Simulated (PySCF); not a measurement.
**SiH3Cl (chlorosilane) at PBE/aug-cc-pVDZ**

Aim: the energy change on altering one bond length of SiH3Cl (chlorosilane) at PBE/aug-cc-pVDZ, from 2 runs. The job is set up through a Python script.

Program for the calculation: PySCF 2.14.0.

3 further runs of the same task are left out: 3 set aside as unsound or not needed. Runs told in other sessions of the task aren't counted.

**Experimental background.**

NIST CCCBDB quotes, for the gas: dipole moment 1.31 D.

How close the calculation comes is told below.

### Step 1. The molecule

SiH3Cl: 5 atoms, total charge 0, spin state singlet. SMILES: `[SiH3]Cl`. The coordinates come from a PBE0-D4/def2-TZVP relaxation.

Bond lengths: Si1–Cl2 2.054 Å, Si1–H3 1.481 Å, Si1–H4 1.481 Å, Si1–H5 1.481 Å. Angles: Cl2–Si1–H3 108.5°, Cl2–Si1–H4 108.5°, Cl2–Si1–H5 108.5°, H3–Si1–H4 110.4°, H3–Si1–H5 110.4°, H4–Si1–H5 110.4°.

### Step 2. The energy at PBE/aug-cc-pVDZ

run.py reads:

```python
from pyscf import gto, dft

mol = gto.M(
    atom=[
    ('Si', (-0.112000, 0.018600, -0.030900)),
    ('Cl', (1.838300, -0.513500, 0.329900)),
    ('H', (-0.950900, -0.488300, 1.079100)),
    ('H', (-0.534700, -0.585700, -1.314900)),
    ('H', (-0.190800, 1.495400, -0.104700)),
],
    basis='aug-cc-pvdz',
    verbose=3,
    charge=0,
    max_memory=1860,
)

mf = dft.RKS(mol, xc='pbe')
mf.conv_tol = 1e-10
mf.grids.level = 5
mf.kernel()
if not mf.converged:
    mf = mf.newton().run(mf.mo_coeff, mf.mo_occ)

e_final = mf.e_tot
print('E = %.10f Eh' % e_final)
```

Started as:

```bash
$ OMP_NUM_THREADS=1 python run.py
```

Output:

```text
converged SCF energy = -751.182871182224
E = -751.1828711822 Eh
```

Run time: 7.8 s. Hardware: 1 thread of Arm Neoverse V2, shared host; peak memory 0.39 GiB.

### Step 3. The distorted shape at the same level

mol.xyz reads:

```xyz
5
ClH3Si
Si    -0.017442    -1.753530     0.057658
Cl     1.932858    -2.285630     0.418458
H     -0.856342    -2.260430     1.167658
H     -0.440142    -2.357830    -1.226342
H     -0.190800     1.495400    -0.104700
```

input.py reads:

```python
from pyscf import gto, dft

mol = gto.M(
    atom='mol.xyz',
    max_memory=1860,
    basis='aug-cc-pvdz',
    verbose=3,
)

mf = dft.RKS(mol)
mf.xc = 'pbe'
mf.grids.level = 5
mf.conv_tol = 1e-10
mf.kernel()
if not mf.converged:
    mf = mf.newton().run(mf.mo_coeff, mf.mo_occ)

e_final = mf.e_tot
print('E = %.10f Eh' % e_final)
```

Started as:

```bash
$ OMP_NUM_THREADS=1 python input.py
```

Output:

```text
SCF not converged.
SCF energy = -751.035815502474
converged SCF energy = -751.035815505515
E = -751.0358155055 Eh
```

Run time: 17 s. Hardware: 1 thread of Arm Neoverse V2, shared host; peak memory 0.47 GiB.

### Step 4. Outcome

Level: PBE/aug-cc-pVDZ.

| quantity | value |
| --- | --- |
| first shape: total energy | -751.18287 Eh |
| first shape: dipole moment | 1.30 D |
| first shape: HOMO energy | -7.66 eV |
| first shape: LUMO energy | -1.19 eV |
| first shape: HOMO–LUMO gap | 6.48 eV |
| distorted shape: total energy | -751.03582 Eh |
| distorted shape: dipole moment | 2.22 D |
| distorted shape: HOMO energy | -5.96 eV |
| distorted shape: LUMO energy | -4.66 eV |
| distorted shape: HOMO–LUMO gap | 1.30 eV |
| energy change with the Si1–H5 bond stretched from 1.481 to 3.258 Å | 4.002 eV |

One bond (distorted shape) is far stretched, which a spin-restricted single reference describes badly; a broken-symmetry solution may lie lower. With the Si1–H5 bond stretched from 1.481 to 3.258 Å the energy rises by 4.00 eV (386 kJ/mol). The first shape isn't relaxed at this level, so the change isn't measured from a minimum. A restricted reference can't describe the breaking bond well at this length. Experiment gives 1.31 D for the dipole moment (NIST CCCBDB), so the computed value is within 0.01 D. Mulliken charges (distorted shape) run from -0.25 on Cl2 to +0.28 on H4; in a basis this large or diffuse they mean little.
